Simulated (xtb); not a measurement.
xtb input (GFN1-xTB):

```bash
xtb mol.xyz --gfn 1 --sp --chrg 0 --uhf 1
```
mol.xyz:
```
11

O     -0.03358599     1.35244432    -0.19132675
C     -0.02298824     0.02608309     0.34390833
H      0.79751410     1.78006367     0.04092007
H      0.10297798     0.08688173     1.44150946
C     -1.33803449    -0.58604795     0.05002014
C      1.14695488    -0.79080276    -0.21079365
H      1.07992468    -0.84954531    -1.29760345
H     -2.17250250     0.04060755    -0.22648968
H      2.09977048    -0.32776419     0.05824743
H     -1.49388676    -1.64185974     0.21779862
H      1.13929704    -1.80333248     0.19742255
```

Output:

```
-----------------------------------------------------------
     |                   =====================                   |
     |                           x T B                           |
     |                   =====================                   |
     |                         S. Grimme                         |
     |          Mulliken Center for Theoretical Chemistry        |
     |                    University of Bonn                     |
      -----------------------------------------------------------

   xtb is free software: you can redistribute it and/or modify it under
   the terms of the GNU Lesser General Public License as published by
   the Free Software Foundation, either version 3 of the License, or
   (at your option) any later version.

   xtb is distributed in the hope that it will be useful,
   but WITHOUT ANY WARRANTY; without even the implied warranty of
   MERCHANTABILITY or FITNESS FOR A PARTICULAR PURPOSE.  See the
   GNU Lesser General Public License for more details.

   Cite this work as:
   * C. Bannwarth, E. Caldeweyher, S. Ehlert, A. Hansen, P. Pracht,
     J. Seibert, S. Spicher, S. Grimme, WIREs Comput. Mol. Sci., 2020, 11,
     e01493. DOI: 10.1002/wcms.1493

   for GFN2-xTB:
   * C. Bannwarth, S. Ehlert and S. Grimme., J. Chem. Theory Comput., 2019,
     15, 1652-1671. DOI: 10.1021/acs.jctc.8b01176
   for GFN1-xTB:
   * S. Grimme, C. Bannwarth, P. Shushkov, J. Chem. Theory Comput., 2017,
     13, 1989-2009. DOI: 10.1021/acs.jctc.7b00118
   for GFN0-xTB:
   * P. Pracht, E. Caldeweyher, S. Ehlert, S. Grimme, ChemRxiv, 2019, preprint.
     DOI: 10.26434/chemrxiv.8326202.v1
   for GFN-FF:
   * S. Spicher and S. Grimme, Angew. Chem. Int. Ed., 2020, 59, 15665-15673.
     DOI: 10.1002/anie.202004239

   for ALPB and GBSA implicit solvation:
   * S. Ehlert, M. Stahn, S. Spicher, S. Grimme, J. Chem. Theory Comput.,
     2021, 17, 4250-4261. DOI: 10.1021/acs.jctc.1c00471

   for ddCOSMO and CPCM-X implicit solvation:
   * M. Stahn, S. Ehlert, S. Grimme, J. Phys. Chem. A,
     2023, XX, XXXX-XXXX. DOI: 10.1021/acs.jpca.3c04382

   for DFT-D4:
   * E. Caldeweyher, C. Bannwarth and S. Grimme, J. Chem. Phys., 2017,
     147, 034112. DOI: 10.1063/1.4993215
   * E. Caldeweyher, S. Ehlert, A. Hansen, H. Neugebauer, S. Spicher,
     C. Bannwarth and S. Grimme, J. Chem. Phys., 2019, 150, 154122.
     DOI: 10.1063/1.5090222
   * E. Caldeweyher, J.-M. Mewes, S. Ehlert and S. Grimme, Phys. Chem. Chem. Phys.
     2020, 22, 8499-8512. DOI: 10.1039/D0CP00502A

   for sTDA-xTB:
   * S. Grimme and C. Bannwarth, J. Chem. Phys., 2016, 145, 054103.
     DOI: 10.1063/1.4959605

   in the mass-spec context:
   * V. Asgeirsson, C. Bauer and S. Grimme, Chem. Sci., 2017, 8, 4879.
[...]
 classical contributions        ...        0 min,  0.000 sec (  0.507%)
 integral evaluation            ...        0 min,  0.002 sec ( 23.422%)
 iterations                     ...        0 min,  0.002 sec ( 28.595%)
 molecular gradient             ...        0 min,  0.003 sec ( 38.831%)
 printout                       ...        0 min,  0.000 sec (  4.820%)

         :::::::::::::::::::::::::::::::::::::::::::::::::::::
         ::                     SUMMARY                     ::
         :::::::::::::::::::::::::::::::::::::::::::::::::::::
         :: total energy             -14.731442642348 Eh    ::
         :: gradient norm              0.021125608160 Eh/a0 ::
         :: HOMO-LUMO gap              5.852616548401 eV    ::
         ::.................................................::
         :: SCC energy               -14.882806214206 Eh    ::
         :: -> electrostatic           0.046285218157 Eh    ::
         :: repulsion energy           0.154197556029 Eh    ::
         :: dispersion energy         -0.002833984171 Eh    ::
         :: halogen bond corr.         0.000000000000 Eh    ::
         :: add. restraining           0.000000000000 Eh    ::
         :: total charge               0.000000000000 e     ::
         :::::::::::::::::::::::::::::::::::::::::::::::::::::

           -------------------------------------------------
          |                Property Printout                |
           -------------------------------------------------

    * Orbital Energies and Occupations

         #    Occupation            Energy/Eh            Energy/eV
      -------------------------------------------------------------
         1        2.0000           -0.7708240             -20.9752
         2        2.0000           -0.6677118             -18.1694
         3        2.0000           -0.6420370             -17.4707
         4        2.0000           -0.6064311             -16.5018
         5        2.0000           -0.6031368             -16.4122
         6        2.0000           -0.5640468             -15.3485
         7        2.0000           -0.5536199             -15.0648
         8        2.0000           -0.5229745             -14.2309
         9        2.0000           -0.5135950             -13.9756
        10        2.0000           -0.5087649             -13.8442
        11        2.0000           -0.4804086             -13.0726
        12        2.0000           -0.4624464             -12.5838
        13        1.0000           -0.3468250              -9.4376 (HOMO)
        14                         -0.1317453              -3.5850 (LUMO)
        15                         -0.1164276              -3.1682
        16                         -0.1007854              -2.7425
        17                         -0.0939312              -2.5560
Note: The following floating-point exceptions are signalling: IEEE_DENORMAL
normal termination of xtb
        18                         -0.0637086              -1.7336
        19                         -0.0600388              -1.6337
        20                         -0.0472638              -1.2861
        21                          0.0729088               1.9839
        22                          0.1022865               2.7834
        23                          0.1558134               4.2399
        24                          0.2473587               6.7310
       ...                                ...                  ...
        30                          0.4415033              12.0139
      -------------------------------------------------------------
                  HL-Gap            0.2150797 Eh            5.8526 eV
             Fermi-level           -0.3219604 Eh           -8.7610 eV

  Mulliken/CM5 charges         n(s)   n(p)   n(d)
     1O    -0.56885 -0.77928   1.696  4.873  0.000
     2C     0.24230  0.19637   1.009  2.749  0.000
     3H     0.33472  0.50749   0.665  0.000  0.000
     4H     0.02467  0.08859   0.975  0.000  0.000
     5C    -0.11592 -0.21739   1.072  3.044  0.000
     6C    -0.10678 -0.25327   1.019  3.087  0.000
     7H     0.04331  0.09735   0.957  0.000  0.000
     8H     0.05492  0.11060   0.945  0.000  0.000
     9H     0.02899  0.08196   0.971  0.000  0.000
    10H     0.02935  0.08227   0.971  0.000  0.000
    11H     0.03329  0.08532   0.967  0.000  0.000

Wiberg/Mayer (AO) data.
largest (>0.10) Wiberg bond orders for each atom

 ---------------------------------------------------------------------------
     #   Z sym  total        # sym  WBO       # sym  WBO       # sym  WBO
 ---------------------------------------------------------------------------
     1   8 O    1.909 --     2 C    0.945     3 H    0.885
     2   6 C    3.921 --     5 C    1.079     6 C    0.972     1 O    0.945
                             4 H    0.927
     3   1 H    0.900 --     1 O    0.885
     4   1 H    1.013 --     2 C    0.927
     5   6 C    3.185 --     2 C    1.079    10 H    0.989     8 H    0.984
     6   6 C    3.995 --     9 H    0.986     7 H    0.986    11 H    0.986
                             2 C    0.972
     7   1 H    1.010 --     6 C    0.986
     8   1 H    1.003 --     5 C    0.984
     9   1 H    1.007 --     6 C    0.986
    10   1 H    1.003 --     5 C    0.989
    11   1 H    1.006 --     6 C    0.986
 ---------------------------------------------------------------------------

Topologies differ in total number of bonds
Writing topology from bond orders to xtbtopo.mol

 dipole moment from electron density (au)
     X       Y       Z
   0.8834  -0.2888   0.5815  total (Debye):    2.787

           -------------------------------------------------
          | TOTAL ENERGY              -14.731442642348 Eh   |
          | GRADIENT NORM               0.021125608160 Eh/α |
          | HOMO-LUMO GAP               5.852616548401 eV   |
           -------------------------------------------------

------------------------------------------------------------------------
------------------------------------------------------------------------
 total:
 SCF:
```
